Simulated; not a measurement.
# AlBH (doublet): one geometry, many settings at scale of all distances = 2.377

What do other methods and options give for AlBH (doublet) at this geometry, and how long do they take?

The runs use an electronic-structure code, Gaussian basis; the settings change from run to run.

16 further runs of the same task are left out: 1 for a known fault of the program, 12 that didn't finish, 3 set aside as unsound or not needed.

## (1) The system

The geometry derives from a PBE0/def2-TZVP stationary point (not a proven minimum). All distances are scaled together.

3 atoms, charge 0, spin multiplicity 2.

Atoms are counted from 1 here; the program's logs count them from 0.

No contacts short enough for the rule that draws bonds.

## (2) CCSDT/6-31++G**

The input, in.yaml:

```yaml
crystal:
  periodic: [false, false, false]
  atoms:
    - {symbol: B, position_ang: [0.000000, -0.329925, 3.603347]}
    - {symbol: Al, position_ang: [0.000000, 0.230108, -1.300996]}
    - {symbol: H, position_ang: [0.000000, -2.621032, -3.822563]}
basis:
  gaussian: {orbitals: "6-31++G**"}
magnetization: {spin_polarized: false, initial_magnetization: 1}
hamiltonian: {xc: {name: B3LYP}}
correlation: {method: ccsdt, electrons: outside_noble_gas}
scf: {lower_state_search: light}
```

The run is started by

```sh
dft run in.yaml --threads 1 --pin off --events-out ev --progress --plain --max-ram 2393MiB
```

The program printed, shortened:

```text
Functional definition: B3LYP
  name "B3LYP"
  cite "Stephens, Devlin, Chabalowski & Frisch, J. Phys. Chem. 98, 11623 (1994) doi:10.1021/j100096a001"
  cite "Becke, Phys. Rev. A 38, 3098 (1988) doi:10.1103/PhysRevA.38.3098"
  cite "Lee, Yang & Parr, Phys. Rev. B 37, 785 (1988) doi:10.1103/PhysRevB.37.785"
  cite "Vosko, Wilk & Nusair, Can. J. Phys. 58, 1200 (1980) doi:10.1139/p80-159"
[...]
714 factors; integrals over basis functions are off by at most 2.2e-7 eV
[...]
mean field -7279.91397495 eV, -267.5319040766 hartree, gradient 1.2e-7 eV, S^2 0.750000; 6 other end points of the search recorded, 0 dependent functions left out
[...]
unrestricted determinant -7262.29723356 eV, -266.8845007715 hartree, S^2 1.7119
6 core orbitals not correlated: weight in the atoms' cores, before any rotation towards them, 1.000 or more for the frozen orbitals, at most 0.000 for the correlated occupied ones
reference -7260.36218347 eV, -266.8133889925 hartree; 4, 3 occupied and 38, 39 virtual orbitals, 714 factors
second order -3.00723729 eV of doubles, -0.30562812 eV of singles
cycle   1  -3.70826065 eV  change   -6.2e-1 eV  update   1.6e-1
[...]
cycle  24  -4.83834328 eV  change   -2.8e-7 eV  update   7.2e-7
WARN: these amplitudes may be one of several solutions (largest doubles amplitude 0.45, level shift 0.87 eV)
Total energy: -7265.20052676 eV, -266.9911948286 hartree
```

Wall time 56 s (1 thread of Arm Neoverse V1, shared host).

From the report: correlation -4.8383 eV; T1 0.097; largest double amplitude 0.45. The orbitals are Kohn-Sham ones, so correlation energy and T1 don't compare with those on Hartree-Fock orbitals. The report flags that the cluster equations may have other roots.

## (3) MRCISD+Q(5,4)/6-31G

The input, in.yaml:

```yaml
crystal:
  periodic: [false, false, false]
  atoms:
    - {symbol: B, position_ang: [0.000000, -0.329925, 3.603347]}
    - {symbol: Al, position_ang: [0.000000, 0.230108, -1.300996]}
    - {symbol: H, position_ang: [0.000000, -2.621032, -3.822563]}
basis:
  gaussian: {orbitals: 6-31G}
magnetization: {spin_polarized: false, initial_magnetization: 1}
correlation: {method: fic_mrcisd_q, electrons: valence, active_space: {window: {electrons: 5, orbitals: 4}}}
```

The command is unchanged.

The program printed, shortened:

```text
Functional definition: HF
  name "HF"
  cite "Fock, Z. Phys. 61, 126 (1930) doi:10.1007/BF01340294"
  parent pbe
[...]
297 factors; integrals over basis functions are off by at most 3.6e-4 eV
[...]
mean field -7260.19749639 eV, -266.8073368537 hartree, gradient 8.9e-6 eV, S^2 0.750000; 16 other end points of the search recorded, 0 dependent functions left out
reference -7260.19749639 eV, -266.8073368537 hartree; 10, 9 occupied and 14, 15 virtual orbitals, 297 factors
state -7262.16296285 eV, -266.8795664138 hartree
contracted CI cycle   1: correlation 0.00000000 eV, 0.0000000000 hartree, residual 6.37e0 eV
contracted CI cycle   2: correlation -1.77155145 eV, -0.0651033151 hartree, residual 1.73e0 eV
contracted CI cycle   3: correlation -1.86682320 eV, -0.0686044871 hartree, residual 4.94e-1 eV
contracted CI cycle   4: correlation -1.87273493 eV, -0.0688217391 hartree, residual 1.67e-1 eV
contracted CI cycle   5: correlation -1.87355833 eV, -0.0688519988 hartree, residual 6.01e-2 eV
[...]
contracted CI cycle  11: correlation -3.00158065 eV, -0.1103060545 hartree, residual 6.40e-3 eV
contracted CI cycle  12: correlation -3.00158212 eV, -0.1103061083 hartree, residual 3.21e-3 eV
contracted CI cycle  13: correlation -3.00158252 eV, -0.1103061232 hartree, residual 1.28e-3 eV
contracted CI cycle  14: correlation -3.00158259 eV, -0.1103061256 hartree, residual 6.54e-4 eV
contracted CI cycle  15: correlation -3.00158261 eV, -0.1103061263 hartree, residual 3.46e-4 eV
state -7260.56416257 eV, -266.8208115871 hartree; corrected -7264.59339751 eV, -266.9688832403 hartree
state -7260.56416257 eV, -266.8208115871 hartree; corrected -7264.59339751 eV, -266.9688832403 hartree
the orbitals are reached from a further start. From the first start the search ends at -7262.16296227 eV, -266.8795663927 hartree
WARN: 1 active orbitals are nearly empty or full. The corrections depend on them more than the energy does, and are more stable in an active space without them
WARN: the results are in doubt because another end's mean lies 1.599 eV lower, and its corrected mean 0.366 eV higher
Total energy: -7264.59339751 eV, -266.9688832403 hartree
In doubt: another end's mean lies 1.599 eV lower, and its corrected mean 0.366 eV higher
```

Run time: 1.4 s. Hardware: 1 thread of Arm Neoverse V1, shared host.

From the report: 12 determinants; active occupations 2.00, 1.95, 1.00, 0.05. The program marks this result as in doubt; its last lines say why.

## (4) MRCISD+Q(relaxed)(9,7)/STO-3G

The input, in.yaml:

```yaml
crystal:
  periodic: [false, false, false]
  atoms:
    - {symbol: B, position_ang: [0.000000, -0.329925, 3.603347]}
    - {symbol: Al, position_ang: [0.000000, 0.230108, -1.300996]}
    - {symbol: H, position_ang: [0.000000, -2.621032, -3.822563]}
basis:
  gaussian: {orbitals: STO-3G}
magnetization: {spin_polarized: false, initial_magnetization: 1}
correlation: {method: fic_mrcisd_q_relaxed, electrons: all, active_space: {window: {electrons: 9, orbitals: 7}}}
```

Same command.

The program printed, shortened:

```text
Functional definition: HF
  name "HF"
  cite "Fock, Z. Phys. 61, 126 (1930) doi:10.1007/BF01340294"
  parent pbe
[...]
157 factors; integrals over basis functions are off by at most 3.1e-5 eV
[...]
mean field -7166.57619225 eV, -263.3668173854 hartree, gradient 3.6e-7 eV, S^2 0.750000; 12 other end points of the search recorded, 0 dependent functions left out
reference -7166.57619225 eV, -263.3668173854 hartree; 10, 9 occupied and 5, 6 virtual orbitals, 157 factors
state -7170.13383881 eV, -263.4975584850 hartree
contracted CI cycle   1: correlation -0.00000000 eV, -0.0000000000 hartree, residual 6.99e0 eV
contracted CI cycle   2: correlation -1.06975376 eV, -0.0393127256 hartree, residual 4.72e0 eV
contracted CI cycle   3: correlation -1.28235909 eV, -0.0471258272 hartree, residual 8.65e-1 eV
contracted CI cycle   4: correlation -1.29383650 eV, -0.0475476144 hartree, residual 3.17e-1 eV
[...]
contracted CI cycle   8: correlation -1.47935251 eV, -0.0543652021 hartree, residual 4.56e-3 eV
contracted CI cycle   9: correlation -1.47935360 eV, -0.0543652422 hartree, residual 7.68e-3 eV
contracted CI cycle  10: correlation -1.47935534 eV, -0.0543653061 hartree, residual 6.87e-3 eV
contracted CI cycle  11: correlation -1.47935596 eV, -0.0543653286 hartree, residual 2.65e-3 eV
contracted CI cycle  12: correlation -1.47935610 eV, -0.0543653338 hartree, residual 1.67e-3 eV
state -7169.95341032 eV, -263.4909278603 hartree; corrected -7171.54546968 eV, -263.5494349626 hartree
state -7169.95341032 eV, -263.4909278603 hartree; corrected -7171.54546968 eV, -263.5494349626 hartree
the orbitals are reached from a further start. From the first start the search ends at -7170.13383881 eV, -263.4975584850 hartree
WARN: the results are in doubt because another end's mean lies 0.180 eV lower, and its corrected mean 0.035 eV higher
Total energy: -7171.54546968 eV, -263.5494349626 hartree
In doubt: another end's mean lies 0.180 eV lower, and its corrected mean 0.035 eV higher
```

Run time: 8.5 s. Hardware: 1 thread of Arm Neoverse V1, shared host.

From the report: 735 determinants; active occupations 2.00, 2.00, 1.96, 1.18, 1.00, 0.82, 0.04. Mind the lines of doubt at the end of the log.

## (5) The runs in one table

 † marks a result that the program doubts.

```csv
level,correlated,functions,energy (eV),time
CCSDT/6-31++G** (on B3LYP orbitals) †,outside noble gas,48,-7265.2005,56 s
"MRCISD+Q(5,4)/6-31G †",valence,24,-7264.5934,1.4 s
"MRCISD+Q(relaxed)(9,7)/STO-3G †",all,15,-7171.5455,8.5 s
```

## (6) Summary of results

| quantity | value |
| --- | --- |
| runs | 3 |
| quickest | MRCISD+Q(5,4)/6-31G †, 1.4 s |
| slowest | CCSDT/6-31++G** (on B3LYP orbitals) †, 56 s |

Total energies in different bases, with other cores or another treatment of relativity can't be set against each other. CCSDT/6-31++G** (on B3LYP orbitals) † took 39 times as long as MRCISD+Q(5,4)/6-31G †; the jobs differ in more than the method.
